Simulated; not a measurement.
**CH5 (doublet): one geometry, many settings at distance H1–H2 along a hydrogen transfer = 1.288 Å**

Aim: run CH5 (doublet) at one geometry under a spread of methods and options, and see what each costs and gives.

Program: an electronic-structure code, Gaussian basis. Level of theory: the settings change from run to run. These are calculated values, not measurements.

10 further runs of the same task are left out: 1 for a mislabelled method, 7 that didn't finish, 2 set aside as unsound or not needed.

## (1) The geometry

The geometry derives from fragments relaxed apart (PBE0/def2-TZVP) and kept rigid, so it is no stationary point. A hydrogen atom is moved between rigid fragments.

6 atoms, charge 0, spin multiplicity 2.

Atoms are counted from 1 here; the program's logs count them from 0.

Bond lengths: H2–C3 1.090 Å, C3–H4 1.080 Å, C3–H5 1.080 Å, C3–H6 1.080 Å. Angles: H2–C3–H4 90.0°, H2–C3–H5 90.0°, H2–C3–H6 90.0°, H4–C3–H5 120.0°, H4–C3–H6 120.0°, H5–C3–H6 120.0°.

## (2) BCCD on UHF/6-31G

The input, in.yaml:

```yaml
crystal:
  periodic: [false, false, false]
  atoms:
    - {symbol: H, position_ang: [-2.172988, 0.000000, 0.000000]}
    - {symbol: H, position_ang: [-0.884988, 0.000000, 0.000000]}
    - {symbol: C, position_ang: [0.205012, 0.000000, 0.000000]}
    - {symbol: H, position_ang: [0.205012, -1.080023, 0.000000]}
    - {symbol: H, position_ang: [0.205012, 0.540011, 0.935327]}
    - {symbol: H, position_ang: [0.205012, 0.540012, -0.935327]}
basis:
  gaussian: {orbitals: 6-31G}
magnetization: {spin_polarized: true, initial_magnetization: 1}
correlation: {method: bccd, electrons: outside_noble_gas}
output: {forces: true}
```

Run with:

```sh
$ dft run in.yaml --threads 1 --pin off --events-out ev --progress --plain --max-ram 2393MiB
```

The log of the run, cut to the lines that bear on the results:

```text
Functional definition: HF
  name "HF"
  cite "Fock, Z. Phys. 61, 126 (1930) doi:10.1007/BF01340294"
  parent pbe
[...]
287 factors; integrals over basis functions are off by at most 3.4e-4 eV
[...]
mean field -1105.23542336 eV, -40.6166526530 hartree, gradient 6.2e-6 eV, S^2 0.762161; 1 other end points of the search recorded, 0 dependent functions left out
1 core orbitals not correlated: weight in the atoms' cores, before any rotation towards them, 1.000 or more for the frozen orbitals, at most 0.000 for the correlated occupied ones
reference -1105.23542336 eV, -40.6166526530 hartree; 5, 4 occupied and 13, 14 virtual orbitals, 287 factors
second order -2.79048120 eV of doubles, -0.00000000 eV of singles
cycle   1  -3.16747326 eV  change   -3.8e-1 eV  update   4.5e-2
[...]
cycle  11  -3.35272921 eV  change    1.3e-7 eV  update   1.0e-6
[...]
Total energy: -1108.58815257 eV, -40.7398631790 hartree
Atom 0 at    -2.172988     0.000000     0.000000 Å, force    -0.784393     0.000000     0.000000 eV/Å
Atom 1 at    -0.884988     0.000000     0.000000 Å, force    -2.075308    -0.000000    -0.000000 eV/Å
Atom 2 at     0.205012     0.000000     0.000000 Å, force    -2.587795    -0.000009     0.000000 eV/Å
Atom 3 at     0.205012    -1.080023     0.000000 Å, force     1.815832    -0.595791    -0.000000 eV/Å
Atom 4 at     0.205012     0.540011     0.935327 Å, force     1.815832     0.297900     0.515981 eV/Å
Atom 5 at     0.205012     0.540012    -0.935327 Å, force     1.815832     0.297900    -0.515981 eV/Å
Dipole moment:    -0.038724     0.000000    -0.000000 e Å
```

It took 0.61 s on 1 thread of Arm Neoverse V2, shared host.

From the report: ⟨S²⟩ of the determinant 0.762 (pure doublet: 0.75); correlation -3.3527 eV; largest double amplitude 0.05.

## (3) CCSD on UHF/6-31G

in.yaml: that of step 2 with these lines changed.

```diff
@@ -12,3 +12,3 @@
 magnetization: {spin_polarized: true, initial_magnetization: 1}
-correlation: {method: bccd, electrons: outside_noble_gas}
-output: {forces: true}
+correlation: {method: ccsd, electrons: outside_noble_gas}
+scf: {lower_state_search: full}
```

Same command.

The log of the run, cut to the lines that bear on the results:

```text
Functional definition: HF
  name "HF"
  cite "Fock, Z. Phys. 61, 126 (1930) doi:10.1007/BF01340294"
  parent pbe
[...]
287 factors; integrals over basis functions are off by at most 3.4e-4 eV
[...]
mean field -1105.23542336 eV, -40.6166526530 hartree, gradient 6.2e-6 eV, S^2 0.762161; 3 other end points of the search recorded, 0 dependent functions left out
1 core orbitals not correlated: weight in the atoms' cores, before any rotation towards them, 1.000 or more for the frozen orbitals, at most 0.000 for the correlated occupied ones
reference -1105.23542336 eV, -40.6166526530 hartree; 5, 4 occupied and 13, 14 virtual orbitals, 287 factors
second order -2.79048120 eV of doubles, -0.00000000 eV of singles
cycle   1  -3.16362169 eV  change   -3.7e-1 eV  update   4.5e-2
[...]
cycle   9  -3.35518300 eV  change   -1.7e-6 eV  update   1.1e-5
Total energy: -1108.59060636 eV, -40.7399533541 hartree
```

Wall time 0.34 s (1 thread of Arm Neoverse V2, shared host).

From the report: ⟨S²⟩ of the determinant 0.762 (pure doublet: 0.75); correlation -3.3552 eV; T1 0.009; largest double amplitude 0.05.

## (4) MP2 on ROHF/def2-mTZVP

in.yaml: that of step 3 with these lines changed.

```diff
@@ -10,5 +10,5 @@
 basis:
-  gaussian: {orbitals: 6-31G}
-magnetization: {spin_polarized: true, initial_magnetization: 1}
-correlation: {method: ccsd, electrons: outside_noble_gas}
-scf: {lower_state_search: full}
+  gaussian: {orbitals: def2-mTZVP}
+magnetization: {spin_polarized: false, initial_magnetization: 1}
+correlation: {method: mp2, electrons: outside_noble_gas}
+scf: {lower_state_search: light}
```

Launched as before.

The log of the run:

```text
Functional definition: HF
  name "HF"
  cite "Fock, Z. Phys. 61, 126 (1930) doi:10.1007/BF01340294"
  parent pbe
  exchange = exact_x
  correlation = 0
358 factors; integrals over basis functions are off by at most 1.2e-3 eV
mean field evaluation 1: about -1104.2166 eV, gradient 2.2e1 eV
mean field evaluation 2: about -1104.2186 eV, gradient 2.2e1 eV
mean field evaluation 4: about -1105.8739 eV, gradient 2.9e0 eV
mean field evaluation 8: about -1105.9682 eV, gradient 2.2e-4 eV
mean field -1105.96817021 eV, -40.6435806031 hartree, gradient 2.2e-6 eV, S^2 0.750000; 0 other end points of the search recorded, 0 dependent functions left out
mean field evaluation 16: about -1105.9666 eV, gradient 2.1e0 eV
1 core orbitals not correlated: weight in the atoms' cores, before any rotation towards them, 1.000 or more for the frozen orbitals, at most 0.000 for the correlated occupied ones
reference -1105.96817021 eV, -40.6435806031 hartree; 5, 4 occupied and 28, 29 virtual orbitals, 358 factors
second order -4.08260167 eV of doubles, -0.03668467 eV of singles
Total energy: -1110.08745655 eV, -40.7949615839 hartree
```

Run time: 0.21 s. Hardware: 1 thread of Arm Neoverse V2, shared host.

## (5) MRCISD+Q(relaxed)(9,7)/STO-3G

in.yaml: that of step 4 with these lines changed.

```diff
@@ -10,5 +10,5 @@
 basis:
-  gaussian: {orbitals: def2-mTZVP}
+  gaussian: {orbitals: STO-3G}
 magnetization: {spin_polarized: false, initial_magnetization: 1}
-correlation: {method: mp2, electrons: outside_noble_gas}
-scf: {lower_state_search: light}
+correlation: {method: fic_mrcisd_q_relaxed, electrons: valence, active_space: {window: {electrons: 9, orbitals: 7}, states: [{multiplicity: 2, weights: [0.5, 1, 1]}, {multiplicity: 4, weights: [1]}]}}
+scf: {lower_state_search: full}
```

The command is unchanged.

The log of the run, cut to the lines that bear on the results:

```text
Functional definition: HF
  name "HF"
  cite "Fock, Z. Phys. 61, 126 (1930) doi:10.1007/BF01340294"
  parent pbe
[...]
142 factors; integrals over basis functions are off by at most 4.4e-8 eV
[...]
mean field -1091.67036203 eV, -40.1181458440 hartree, gradient 6.5e-6 eV, S^2 0.750000; 3 other end points of the search recorded, 0 dependent functions left out
reference -1091.67036203 eV, -40.1181458440 hartree; 6, 5 occupied and 4, 5 virtual orbitals, 142 factors
state -1092.74470078 eV, -40.1576270646 hartree
state -1083.41345016 eV, -39.8147099293 hartree
state -1079.77906239 eV, -39.6811486424 hartree
contracted CI cycle   1: correlation -0.00000000 eV, -0.0000000000 hartree, residual 8.17e0 eV
contracted CI cycle   2: correlation -1.17180814 eV, -0.0430631548 hartree, residual 2.19e0 eV
contracted CI cycle   3: correlation -1.25556302 eV, -0.0461410900 hartree, residual 5.91e-1 eV
[...]
contracted CI cycle   5: correlation -1.63989858 eV, -0.0602651611 hartree, residual 5.61e-1 eV
contracted CI cycle   6: correlation -1.64913320 eV, -0.0606045274 hartree, residual 2.53e-1 eV
contracted CI cycle   7: correlation -1.65113891 eV, -0.0606782358 hartree, residual 1.19e-1 eV
contracted CI cycle   8: correlation -1.65155489 eV, -0.0606935229 hartree, residual 5.88e-2 eV
contracted CI cycle   9: correlation -1.65165336 eV, -0.0606971414 hartree, residual 2.69e-2 eV
contracted CI cycle  10: correlation -1.65167197 eV, -0.0606978254 hartree, residual 1.26e-2 eV
contracted CI cycle  11: correlation -1.65167615 eV, -0.0606979790 hartree, residual 5.27e-3 eV
contracted CI cycle  12: correlation -1.65167683 eV, -0.0606980041 hartree, residual 1.91e-3 eV
contracted CI cycle  13: correlation -1.65167694 eV, -0.0606980080 hartree, residual 8.48e-4 eV
state -1077.74301886 eV, -39.6063254225 hartree; corrected -1079.60419528 eV, -39.6747223946 hartree
Total energy: -1083.52065969 eV, -39.8186498068 hartree
```

It took 3.1 s on 1 thread of Arm Neoverse V2, shared host.

From the report: 390 determinants; active occupations (of the averaged states) 2.00, 1.96, 1.71, 1.51, 1.44, 0.35, 0.04.

## (6) BCCD on UHF/6-31G

The input, in.yaml:

```yaml
crystal:
  periodic: [false, false, false]
  atoms:
    - {symbol: H, position_ang: [-2.172988, 0.000000, 0.000000]}
    - {symbol: H, position_ang: [-0.884988, 0.000000, 0.000000]}
    - {symbol: C, position_ang: [0.205012, 0.000000, 0.000000]}
    - {symbol: H, position_ang: [0.205012, -1.080023, 0.000000]}
    - {symbol: H, position_ang: [0.205012, 0.540011, 0.935327]}
    - {symbol: H, position_ang: [0.205012, 0.540012, -0.935327]}
basis:
  gaussian: {orbitals: 6-31G}
magnetization: {spin_polarized: true, initial_magnetization: 1}
correlation: {method: bccd, electrons: all}
output: {forces: true}
```

Same command.

The log of the run, cut to the lines that bear on the results:

```text
Functional definition: HF
  name "HF"
  cite "Fock, Z. Phys. 61, 126 (1930) doi:10.1007/BF01340294"
  parent pbe
[...]
287 factors; integrals over basis functions are off by at most 3.4e-4 eV
[...]
mean field -1105.23542336 eV, -40.6166526530 hartree, gradient 6.2e-6 eV, S^2 0.762161; 1 other end points of the search recorded, 0 dependent functions left out
reference -1105.23542336 eV, -40.6166526530 hartree; 6, 5 occupied and 13, 14 virtual orbitals, 287 factors
second order -2.82545000 eV of doubles, -0.00000000 eV of singles
cycle   1  -3.20042186 eV  change   -3.7e-1 eV  update   4.5e-2
[...]
cycle  11  -3.38525959 eV  change    1.7e-7 eV  update   1.0e-6
[...]
Total energy: -1108.62068295 eV, -40.7410586483 hartree
Atom 0 at    -2.172988     0.000000     0.000000 Å, force    -0.784813     0.000000    -0.000000 eV/Å
Atom 1 at    -0.884988     0.000000     0.000000 Å, force    -2.069334    -0.000000     0.000000 eV/Å
Atom 2 at     0.205012     0.000000     0.000000 Å, force    -2.594006    -0.000009    -0.000000 eV/Å
Atom 3 at     0.205012    -1.080023     0.000000 Å, force     1.816051    -0.590823    -0.000000 eV/Å
Atom 4 at     0.205012     0.540011     0.935327 Å, force     1.816051     0.295416     0.511679 eV/Å
Atom 5 at     0.205012     0.540012    -0.935327 Å, force     1.816051     0.295416    -0.511679 eV/Å
Dipole moment:    -0.038850     0.000000     0.000000 e Å
```

Run time: 0.91 s. Hardware: 1 thread of Arm Neoverse V2, shared host.

From the report: ⟨S²⟩ of the determinant 0.762 (pure doublet: 0.75); correlation -3.3853 eV; largest double amplitude 0.05.

## (7) CCSDT/6-31G

in.yaml: that of step 6 with these lines changed.

```diff
@@ -12,3 +12,4 @@
 magnetization: {spin_polarized: true, initial_magnetization: 1}
-correlation: {method: bccd, electrons: all}
-output: {forces: true}
+hamiltonian: {xc: {name: B3LYP}}
+correlation: {method: ccsdt, electrons: all}
+scf: {omitted_lower_state_checks: [cluster_reference]}
```

The command is unchanged.

The log of the run, cut to the lines that bear on the results:

```text
Functional definition: B3LYP
  name "B3LYP"
  cite "Stephens, Devlin, Chabalowski & Frisch, J. Phys. Chem. 98, 11623 (1994) doi:10.1021/j100096a001"
  cite "Becke, Phys. Rev. A 38, 3098 (1988) doi:10.1103/PhysRevA.38.3098"
  cite "Lee, Yang & Parr, Phys. Rev. B 37, 785 (1988) doi:10.1103/PhysRevB.37.785"
  cite "Vosko, Wilk & Nusair, Can. J. Phys. 58, 1200 (1980) doi:10.1139/p80-159"
[...]
438 factors; integrals over basis functions are off by at most 1.2e-7 eV
[...]
mean field -1114.79639653 eV, -40.9680119365 hartree, gradient 6.6e-6 eV, S^2 0.753870; 0 other end points of the search recorded, 0 dependent functions left out
reference -1105.07257107 eV, -40.6106679417 hartree; 6, 5 occupied and 13, 14 virtual orbitals, 438 factors
second order -2.91774030 eV of doubles, -0.11835788 eV of singles
cycle   1  -3.36675669 eV  change   -3.3e-1 eV  update   4.8e-2
[...]
cycle  13  -3.60871342 eV  change    5.8e-7 eV  update   3.7e-7
Total energy: -1108.68128449 eV, -40.7432857137 hartree
Checks for a lower state left out: cluster_reference
```

It took 1.9 s on 1 thread of Arm Neoverse V2, shared host.

From the report: ⟨S²⟩ of the determinant 0.754 (pure doublet: 0.75); correlation -3.6087 eV; T1 0.015; largest double amplitude 0.06. The orbitals are Kohn-Sham ones, so correlation energy and T1 don't compare with those on Hartree-Fock orbitals.

## (8) CCSDT(Q) on UHF/6-31G

in.yaml: that of step 7 with these lines changed.

```diff
@@ -12,4 +12,4 @@
 magnetization: {spin_polarized: true, initial_magnetization: 1}
-hamiltonian: {xc: {name: B3LYP}}
-correlation: {method: ccsdt, electrons: all}
-scf: {omitted_lower_state_checks: [cluster_reference]}
+correlation: {method: ccsdt_q, electrons: outside_noble_gas}
+accuracy: high
+scf: {lower_state_search: light}
```

Launched as before.

The log of the run, cut to the lines that bear on the results:

```text
Functional definition: HF
  name "HF"
  cite "Fock, Z. Phys. 61, 126 (1930) doi:10.1007/BF01340294"
  parent pbe
[...]
463 factors; integrals over basis functions are off by at most 3.2e-9 eV
[...]
mean field -1105.23542314 eV, -40.6166526449 hartree, gradient 1.8e-8 eV, S^2 0.762160; 1 other end points of the search recorded, 0 dependent functions left out
1 core orbitals not correlated: weight in the atoms' cores, before any rotation towards them, 1.000 or more for the frozen orbitals, at most 0.000 for the correlated occupied ones
reference -1105.23542314 eV, -40.6166526449 hartree; 5, 4 occupied and 13, 14 virtual orbitals, 463 factors
second order -2.79053484 eV of doubles, -0.00000000 eV of singles
cycle   1  -3.16364743 eV  change   -3.7e-1 eV  update   4.8e-2
[...]
cycle  22  -3.41311620 eV  change   2.4e-10 eV  update  3.3e-10
perturbative correction -0.00311076 eV, -0.0001143182 hartree
Total energy: -1108.65165009 eV, -40.7421966698 hartree
```

Wall time 3.1 s (1 thread of Arm Neoverse V2, shared host).

From the report: ⟨S²⟩ of the determinant 0.762 (pure doublet: 0.75); correlation -3.4162 eV; T1 0.009; largest double amplitude 0.06.

## (9) The runs in one table

Where basis and cores are those of an earlier FCI/6-31G run (-1108.6518 eV), and the state is the same kind, the miss against it is given.

```tsv
level	correlated	functions	energy (eV)	from FCI (meV)	time
BCCD on UHF/6-31G	outside noble gas	19	-1108.5882	63.7	0.61 s
CCSD on UHF/6-31G	outside noble gas	19	-1108.5906	61.2	0.34 s
MP2 on ROHF/def2-mTZVP	outside noble gas	34	-1110.0875		0.21 s
MRCISD+Q(relaxed)(9,7)/STO-3G (mean of several states)	valence	10	-1083.5207		3.1 s
BCCD on UHF/6-31G	all	19	-1108.6207		0.91 s
CCSDT/6-31G (on B3LYP orbitals)	all	19	-1108.6813		1.9 s
CCSDT(Q) on UHF/6-31G	outside noble gas	19	-1108.6517	0.2	3.1 s
```

## (10) Results

| quantity | value |
| --- | --- |
| runs | 7 |
| quickest | MP2 on ROHF/def2-mTZVP, 0.21 s |
| slowest | MRCISD+Q(relaxed)(9,7)/STO-3G (mean of several states), 3.1 s |

What this shows: Total energies in different bases, with other cores or another treatment of relativity can't be set against each other. MRCISD+Q(relaxed)(9,7)/STO-3G (mean of several states) took 15 times as long as MP2 on ROHF/def2-mTZVP; the jobs differ in more than the method. Among the correlated runs with a miss given, it spans +0 to +64 meV.
